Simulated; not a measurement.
We consider bcc Cs, described by LC-ωPBE (plane waves, PAW).

Settings: plane-wave cutoff 460 eV, 8×8×8 k mesh, Fermi–Dirac smearing 0.05 eV, scalar-relativistic PAW data made under PBE.

Energies at three volumes about the minimum:

```
V (Å³/atom)  E − E_lowest (meV/atom)
-----------  -----------------------
131.538                         0.44
135.737                         0.00
138.283                         0.40
```

Q: Fit a parabola by hand: where is the minimum, what lattice constant follows, and what is the bulk modulus?

A: Slopes: (0.00 − 0.44)/(135.737 − 131.538) = -0.105 and (0.40 − 0.00)/(138.283 − 135.737) = 0.157 meV/Å³. Curvature E″ = 2 × (0.157 − (-0.105))/(138.283 − 131.538) = 0.078 meV/Å⁶. From the middle of the first interval, the slope vanishes at V0 = 133.6375 − (-0.105)/0.078 = 134.984 Å³/atom. B = V0 E″ = 134.984 × 0.078 meV/Å³ × 0.1602 GPa per meV/Å³ = 1.69 GPa. With 2 atoms in the cube, a = (2 × 134.984)^(1/3) = 6.463 Å. The full Birch–Murnaghan fit to all volumes gives V0 = 134.922 Å³/atom and B0 = 1.70 GPa.

Measured, for comparison: bulk modulus 2.11 GPa (corrected for temperature and zero-point phonon effects, our sources range from 2.11 to 2.35; as tabulated in Levämäki et al. (2014), arXiv:1402.3671); lattice constant a 6.039 Å (low-temperature or extrapolated to 0 K; zero-point anharmonic expansion removed; as tabulated in Csonka et al. (2009), arXiv:0903.4037). Computed (rounded) less measured: bulk modulus -19 % (-19 % to -28 % over the range).

Note: by volume, the cell is over a tenth larger than the measured one. LC-ωPBE keeps full, unscreened exact exchange at long range, which is unsuited to metals. Such exchange also converges slowly with the k mesh, and only the 8×8×8 mesh was used here.

The program is a first-principles code.
